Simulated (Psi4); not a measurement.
# CH3F (fluoromethane) at BHLYP/def2-TZVPP

Aim: the vertical singlet–triplet gap of CH3F (fluoromethane) at BHLYP/def2-TZVPP, from 2 runs. 

Program for the calculation: Psi4 1.11.

3 further runs of the same task are left out: 1 that didn't finish, 2 set aside as unsound or not needed.

**The experiment to reproduce.**

NIST CCCBDB quotes, for the gas: dipole moment 1.85 D.

The runs below are set against these values where they give the same quantity.

## 1. The molecule

The species is CH3F (5 atoms), meant as a singlet with charge 0. As SMILES, `CF`. The shape is that of a PBE0-D4/def2-TZVP optimisation.

Bond lengths: C1–F2 1.376 Å, C1–H3 1.092 Å, C1–H4 1.092 Å, C1–H5 1.092 Å. Angles: F2–C1–H3 109.1°, F2–C1–H4 109.1°, F2–C1–H5 109.1°, H3–C1–H4 109.9°, H3–C1–H5 109.9°, H4–C1–H5 109.9°.

## 2. The energy at BHLYP/def2-TZVPP

File run_ase.py:

```python
import numpy as np
from ase.calculators.psi4 import Psi4
from ase import Atoms

a = Atoms(['C', 'F', 'H', 'H', 'H'], positions=[
    [-0.050700, 0.032900, 0.007800],
    [1.094100, -0.710500, -0.168600],
    [-0.918700, -0.626900, -0.058000],
    [-0.104800, 0.796000, -0.772000],
    [-0.019800, 0.508500, 0.990700],
])
calc = Psi4(atoms=a, method='bhhlyp', basis='def2-TZVPP', memory='1600MB', num_threads=1, charge=0, multiplicity=1, label='ch3f', reference='rks')
calc.psi4.set_options({'puream': True, 'e_convergence': 1e-09, 'd_convergence': 1e-08, 'scf_type': 'pk', 'dft_radial_points': 99, 'dft_spherical_points': 590})
a.calc = calc

print(f'energy: {a.get_potential_energy():.6f} eV')
```

Started as:

```sh
$ python run_ase.py
```

ch3f.dat:

```text
[...]
  Running in c1 symmetry.
[...]
  Nuclear repulsion =   37.451250055602642
[...]
  Multiplicity = 1
[...]
  Nalpha       = 9
  Nbeta        = 9
[...]
    Number of basis functions: 104
[...]
   @RKS iter   1:  -139.67650546684396   -4.53937e-01   3.61995e-03 ADIIS/DIIS
[...]
   @RKS iter   9:  -139.73932442972674   -2.55795e-12   2.93177e-09 DIIS
[...]
    Orbital Energies [Eh]
    ---------------------
    Doubly Occupied:
       1A    -25.285440     2A    -10.656252     3A     -1.350227
       4A     -0.805742     5A     -0.572242     6A     -0.572226
       7A     -0.570463     8A     -0.427047     9A     -0.427031
[...]
  @RKS Final Energy:  -139.73932442972674
   => Energetics <=
    Nuclear Repulsion Energy =             37.4512500556026424
    One-Electron Energy =                -266.7160135672903607
    Two-Electron Energy =                  98.3294047155565778
    DFT Exchange-Correlation Energy =      -8.8039656335955971
    Empirical Dispersion Energy =           0.0000000000000000
    VV10 Nonlocal Energy =                  0.0000000000000000
    Total Energy =                       -139.7393244297267358
[...]
 Multipole Moments:
 ------------------------------------------------------------------------------------
     Multipole            Electronic (a.u.)      Nuclear  (a.u.)        Total (a.u.)
 ------------------------------------------------------------------------------------
 L = 1.  Multiply by 2.5417464519 to convert [e a0] to [Debye]
 Dipole X            :          2.4354705           -3.0609235           -0.6254530
 Dipole Y            :         -1.5817028            1.9878344            0.4061316
 Dipole Z            :         -0.3752565            0.4716312            0.0963747
 Magnitude           :                                                    0.7519457
[...]
```

Standard output:

```text
Memory set to   1.490 GiB by Python driver.
  Threads set to 1 by Python driver.

  Memory set to   1.490 GiB by Python driver.
  Threads set to 1 by Python driver.
energy: -3802.500700 eV
```

Run time: 22 s. Hardware: 1 thread of Intel Xeon Platinum 8259CL at 2.50GHz (Skylake/Cascade Lake), shared host; peak memory 0.65 GiB.

## 3. The triplet: energy and gradient at UBHLYP/def2-TZVPP

File ch3f.xyz:

```xyz
5
CH3F
C     -0.050700     0.032900     0.007800
F      1.094100    -0.710500    -0.168600
H     -0.918700    -0.626900    -0.058000
H     -0.104800     0.796000    -0.772000
H     -0.019800     0.508500     0.990700
```

File run.py:

```python
import psi4

psi4.set_memory(1600000000)
psi4.set_num_threads(1)
psi4.core.set_output_file('output.dat', False)

with open('ch3f.xyz') as f:
    atoms = ''.join(f.readlines()[2:])
m = psi4.geometry('0 3\n' + atoms + 'symmetry c1')

options = {'basis': 'def2-TZVPP', 'reference': 'uks', 'puream': True, 'e_convergence': 1e-09, 'd_convergence': 1e-08, 'scf_type': 'pk', 'dft_radial_points': 99, 'dft_spherical_points': 590, 'maxiter': 200}
psi4.set_options(options)

result, w = psi4.gradient('bhhlyp', return_wfn=True)
print('gradient / Eh bohr^-1')
print(result.np.round(6))
print(f'energy = {w.energy():.10f} Eh')
for k, v in sorted(psi4.core.scalar_variables().items()):
    print(f'{k:45s} {v:18.10f}')
```

Started as:

```sh
$ python run.py
```

output.dat:

```text
[...]
  Running in c1 symmetry.
[...]
  Nuclear repulsion =   37.451250055602642
[...]
  Multiplicity = 3
[...]
  Nalpha       = 10
  Nbeta        = 8
[...]
    Number of basis functions: 104
[...]
   @UKS iter   1:  -139.30041270128746   -7.78447e-02   3.84324e-03 ADIIS/DIIS
[...]
   @UKS iter  58:  -139.38404718135462   -5.34328e-12   4.70430e-09 DIIS
[...]
   @S^2 Observed:                2.008487928E+00
[...]
    Orbital Energies [Eh]
    ---------------------
    Alpha Occupied:
       1A    -25.447049     2A    -10.669215     3A     -1.502951
       4A     -0.872813     5A     -0.720059     6A     -0.683449
       7A     -0.663334     8A     -0.524700     9A     -0.481792
      10A     -0.073717
    Alpha Virtual:
      11A      0.078172    12A      0.134431    13A      0.144408
      14A      0.215421    15A      0.219052    16A      0.277632
      17A      0.332697    18A      0.461768    19A      0.465181
      20A      0.485452    21A      0.514760    22A      0.531985
      23A      0.546367    24A      0.712097    25A      0.727445
[...]
  @UKS Final Energy:  -139.38404718135462
   => Energetics <=
    Nuclear Repulsion Energy =             37.4512500556026424
    One-Electron Energy =                -265.2028145278212037
    Two-Electron Energy =                  97.1003875066251112
    DFT Exchange-Correlation Energy =      -8.7328702157611726
    Empirical Dispersion Energy =           0.0000000000000000
    VV10 Nonlocal Energy =                  0.0000000000000000
    Total Energy =                       -139.3840471813546174
[...]
 Multipole Moments:
 ------------------------------------------------------------------------------------
     Multipole            Electronic (a.u.)      Nuclear  (a.u.)        Total (a.u.)
 ------------------------------------------------------------------------------------
 L = 1.  Multiply by 2.5417464519 to convert [e a0] to [Debye]
 Dipole X            :          2.8631899           -3.0609235           -0.1977336
 Dipole Y            :         -1.7115894            1.9878344            0.2762450
 Dipole Z            :         -0.4131891            0.4716312            0.0584421
 Magnitude           :                                                    0.3447105
[...]
  -Total Gradient:
     Atom            X                  Y                   Z
    ------   -----------------  -----------------  -----------------
       1        0.159051224091    -0.030817769824    -0.010618843591
       2       -0.109511772579     0.060374756826     0.014817855530
       3       -0.014381173711     0.000438499091     0.000087507183
       4       -0.017563612044    -0.015516591982     0.001050364334
       5       -0.017595386122    -0.014478359338    -0.005336796164
[...]
```

Standard output:

```text
Memory set to   1.490 GiB by Python driver.
  Threads set to 1 by Python driver.
gradient / Eh bohr^-1
[[ 1.59051e-01 -3.08180e-02 -1.06190e-02]
 [-1.09512e-01  6.03750e-02  1.48180e-02]
 [-1.43810e-02  4.38000e-04  8.80000e-05]
 [-1.75640e-02 -1.55170e-02  1.05000e-03]
 [-1.75950e-02 -1.44780e-02 -5.33700e-03]]
energy = -139.3840471814 Eh
CURRENT ENERGY                                   -139.3840471814
CURRENT REFERENCE ENERGY                         -139.3840471814
DD SOLVATION ENERGY                                 0.0000000000
DFT FUNCTIONAL TOTAL ENERGY                      -139.3840471814
DFT TOTAL ENERGY                                 -139.3840471814
DFT VV10 ENERGY                                     0.0000000000
DFT XC ENERGY                                      -8.7328702158
GRID ELECTRONS ALPHA                               10.0000002019
GRID ELECTRONS BETA                                 8.0000000290
GRID ELECTRONS TOTAL                               18.0000002308
NUCLEAR REPULSION ENERGY                           37.4512500556
ONE-ELECTRON ENERGY                              -265.2028145278
PCM POLARIZATION ENERGY                             0.0000000000
PE ENERGY                                           0.0000000000
SCF ITERATION ENERGY                             -139.3840471814
SCF ITERATIONS                                     58.0000000000
SCF TOTAL ENERGY                                 -139.3840471814
TWO-ELECTRON ENERGY                                97.1003875066
XC GRID RADIAL POINTS                              99.0000000000
XC GRID SPHERICAL POINTS                          590.0000000000
XC GRID TOTAL POINTS                           281427.0000000000
```

Wall time 2.5 min (1 thread of Intel Xeon Platinum 8259CL at 2.50GHz (Skylake/Cascade Lake), shared host); peak memory 0.64 GiB.

## 4. Summary of results

At BHLYP/def2-TZVPP:

| quantity | value |
| --- | --- |
| singlet: total energy | -139.73932 Eh |
| singlet: dipole moment | 1.91 D |
| singlet: HOMO energy | -11.62 eV |
| singlet: LUMO energy | 2.24 eV |
| singlet: HOMO–LUMO gap | 13.86 eV |
| triplet: total energy | -139.38405 Eh |
| triplet: dipole moment | 0.88 D |
| triplet: HOMO energy (highest over α and β) | -2.01 eV |
| triplet: ⟨S²⟩ | 2.008 |
| triplet: largest force on an atom | 8.349 eV/Å |
| vertical energy of the triplet above the singlet | 9.668 eV |

In words: At this shape the triplet lies 9.67 eV (933 kJ/mol) above the singlet. At BHLYP/def2-TZVPP: Experiment gives 1.85 D for the dipole moment (NIST CCCBDB), so the computed value is 0.06 D (3 %) too high.
